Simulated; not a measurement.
With plane-wave PAW r²SCAN, InSb in the zinc blende structure (F-43m) relaxes to a = 6.557 Å. In has 4 nearest neighbours from 2.84 Å (tetrahedral); Sb has 4 nearest neighbours from 2.84 Å (tetrahedral). Against the elements it lies at -0.25 eV/atom, with no fitted shifts.

Electronic character: no gap, with almost no states at the Fermi level (zero-gap or semimetallic). HSE06 on the same cell gives 0.26 eV (a hybrid on a coarse mesh can open a false gap in a semimetal). Gap from r²SCAN with spin–orbit coupling: none (metallic).

The bulk modulus is 43.4 GPa. The relaxed-ion elastic constants in GPa are C11 = 63.6, C12 = 33.4, C44 = 29.5. The elastic constants imply a Debye temperature near 204 K. The highest mode at Γ lies at 174 cm^-1. Bader charges are In +0.53, Sb -0.53 e.

Measured, for comparison: gap (eV) 0.26 [E0, Γ; static lattice; as given in arXiv:2302.06325] against 0.00 (0.00 with spin–orbit coupling); a (Å) 6.468 [static lattice; 0 K; as given in Daniel Mejia-Rodriguez, S. B. Trickey, Physical review. B. (2018), arXiv:1807.09216] against 6.557; B₀ (GPa) 46.1 [static lattice; 0 K; as given in Daniel Mejia-Rodriguez, S. B. Trickey, Physical review. B. (2018), arXiv:1807.09216] against 43.4. The calculation is for a static lattice.

Symmetry was held in the r²SCAN relaxation. As this level gives no gap, shear constants depend on the k-mesh and smearing (Fermi–Dirac, 0.1 eV here). As this level gives no gap, phonon frequencies hold no LO–TO term and depend on the k-mesh and smearing (Fermi–Dirac, 0.1 eV here). The references are the lowest solids computed at this level, not always the standard phases. Spin–orbit coupling is left out wherever it is not named.

Potentials: the earlier of the program's two PAW sets. The files were generated under PBE; for other functionals the program regenerates the frozen cores, and for LDA and PBEsol the local potential too.
